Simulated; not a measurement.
In the unnamed program at the r²SCAN level (PAW), BaTiO$_{3}$ in the tetragonal phase (P4mm; Ti on 1b, Ba on 1a, O on 1b, O on 2c) relaxes to a = 3.972 Å, c = 4.114 Å. Ba has 12 nearest neighbours from 2.79 Å (cuboctahedral). Against the elements it lies at -3.38 eV/atom, with no fitted shifts.

It is gapped at this level: 2.23 eV (indirect). The valence maximum lies at A and the conduction minimum at Γ. HSE06 on the same cell gives 3.31 eV. Gap from r²SCAN with spin–orbit coupling: 2.23 eV. The electron mass is 0.46, 0.46, 8.8 mₑ (principal values). The hole mass is 0.84, 0.84, 23 mₑ (principal values).

An equation-of-state fit gives a bulk modulus of 111 GPa. Perturbation theory gives ε∞ = 5.69 (xx = yy), 4.98 (zz). Born charges are Ti +6.29, Ba +2.76, O -3.15 to -2.74 e. Without the LO–TO term the highest mode at Γ lies at 552 cm⁻¹. Bader charges are Ti +2.30, Ba +1.58, O -1.31 to -1.26 e.

Measured, for comparison: gap (eV) 3.26 [optical gap; temperature not stated; as given in Jiangang He, Cesare Franchini, Journal of Physics Condensed Matter (2017), arXiv:1706.08159] against 2.23 (2.23 with spin–orbit coupling); HSE06 3.31. The calculation is for a static lattice.

Symmetry was held in the r²SCAN relaxation. At this level the phase is dynamically unstable (imaginary phonons). No spin polarisation was allowed. The references are the lowest solids computed at this level, not always the standard phases (solids in place of the gases). Scalar-relativistic: spin–orbit coupling is off unless named, which matters more the heavier the elements.

Potentials: the later of the program's two PAW sets.
